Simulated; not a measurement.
**The cluster Rb2Cl (doublet): trial inputs and their diagnosis**

Aim: try 3 inputs for the cluster Rb2Cl (doublet) as typed, read how each ends, and find what has to change.

Computed with an electronic-structure code, Gaussian basis. Level: the settings change from run to run.

1 further run of the same task is left out (set aside as unsound or not needed). Runs told in other sessions of the task aren't counted.

### Step 1. The relaxed structure

An earlier PBE-D4 in a triple-zeta def2 set relaxation fixed the geometry. Rb takes a core potential in def2 sets; no spin-orbit term is included.

3 atoms, charge 0, spin multiplicity 2.

Atoms are counted from 1 here; the program's logs count them from 0.

Bond lengths: Rb1–Cl3 3.031 Å, Rb2–Cl3 3.031 Å. Angles: Rb1–Cl3–Rb2 94.4°.

As a file:

```xyz
3
ClRb2
Rb   -1.5964   -1.3581    1.0117
Rb    2.0880    1.0040    0.2207
Cl   -0.4916    0.3541   -1.2324
```

### Step 2. Try 1

Contents of in.yaml:

```yaml
crystal:
  periodic: [false, false, false]
  atoms:
    - {symbol: Rb, position_ang: [-1.560268, -1.436967, 1.077475]}
    - {symbol: Rb, position_ang: [2.224011, 1.159048, 0.195044]}
    - {symbol: Cl, position_ang: [-0.597017, 0.389488, -1.424683]}
basis:
  gaussian: {orbitals: def2-mTZVP, fitting: {mean_field: cc-pVTZ-jkfit}}
total_charge: 1
hamiltonian: {xc: {name: BLYP}, dispersion: d4}
scf: {lower_state_search: light}
output: {forces: true}
```

Run with:

```console
> dft run in.yaml --threads 4 --pin off --events-out ev --progress --plain --max-ram 3916MiB
```

The log of the run:

```text
Functional definition: BLYP
  name "BLYP"
  cite "Becke, Phys. Rev. A 38, 3098 (1988) doi:10.1103/PhysRevA.38.3098"
  cite "Lee, Yang & Parr, Phys. Rev. B 37, 785 (1988) doi:10.1103/PhysRevB.37.785"
  parameter beta = 0.0042
  parameter a = 0.04918
  parameter b = 0.132
  parameter c = 0.2533
  parameter d = 0.349
  exchange = b88_x(beta = beta)
  correlation = lyp_c(a = a, b = b, c = c, d = d)
Error: <dir> the basis set cc-pVTZ-JKFIT has no functions for Rb
```

Run time: 0.05 s. Hardware: 4 threads of AMD EPYC 9B45, shared host.

What is wrong: Refused before any calculation. The fitting set named has no entry for an element of this molecule. Cure: leave the fitting key out, or name a set that covers all elements and suits the basis. The input also asks for charge 1 and multiplicity 1, not those of the species named; set them back first. Its coordinates are also moved off the relaxed structure.

### Step 3. Try 2

Contents of in.yaml:

```yaml
crystal:
  periodic: [false, false, false]
  atoms:
    - {symbol: Xx, position_ang: [-1.596376, -1.358110, 1.011702]}
    - {symbol: Rb, position_ang: [2.088009, 1.003995, 0.220684]}
    - {symbol: Cl, position_ang: [-0.491643, 0.354116, -1.232386]}
basis:
  gaussian: {orbitals: def2-SVPD, final_grid: {core_spheres: 20, valence_spheres: 16, degree: 47}}
magnetization: {spin_polarized: true, initial_magnetization: 1}
hamiltonian: {xc: {name: B2PLYP}}
output: {forces: true}
```

The command is unchanged.

The log of the run:

```text
Error: YAML parse error: error: line 4 column 16: `Xx` is not an element symbol (H … Og, case-exact)
 --> <input>:4:16
  |
2 |   periodic: [false, false, false]
3 |   atoms:
4 |     - {symbol: Xx, position_ang: [-1.596376, -1.358110, 1.011702]}
  |                ^ `Xx` is not an element symbol (H … Og, case-exact)
5 |     - {symbol: Rb, position_ang: [2.088009, 1.003995, 0.220684]}
6 |     - {symbol: Cl, position_ang: [-0.491643, 0.354116, -1.232386]}
  |
```

It took 0.05 s on 4 threads of AMD EPYC 9B45, shared host.

**Diagnosis.** Refused before any calculation. An element symbol is wrong. To mend it, correct the symbol.

### Step 4. Try 3

Contents of in.yaml:

```yaml
crystal:
  periodic: [false, false, false]
  atoms:
    - {symbol: Rb, position_ang: [-1.596376, -1.358110, 1.011702]}
    - {symbol: Rb, position_ang: [2.088009, 1.003995, 0.220684]}
    - {symbol: Cl, position_ang: [-0.491643, 0.354116, -1.232386]}
basis:
  gaussian: {orbitals: "6-311G**"}
magnetization: {spin_polarized: true, initial_magnetization: 1}
hamiltonian: {xc: {name: PBE-QIDH}}
output: {forces: true}
```

Launched as before.

The log of the run:

```text
Error: <dir> can't be read: No such file or directory (os error 2)
```

It took 0.05 s on 4 threads of AMD EPYC 9B45, shared host.

What is wrong: Nothing was computed: the input was turned down at the start. The line that matters: «<dir> can't be read: No such file or directory (os error 2)» The program finds no basis under the name given. The cure: choose a basis that the program's library holds for every element.

### Step 5. How the tries ended

```tsv
try	level	ended	cause	time
1	BLYP/def2-mTZVP	refused	the fitting set named has no entry for an element of this molecule	0.05 s
2	B2PLYP/def2-SVPD	refused	an element symbol is wrong	0.05 s
3	PBE-QIDH/6-311G**	refused	the program finds no basis under the name given	0.05 s
```

In words: 3 refused. A refusal costs next to no computing time.
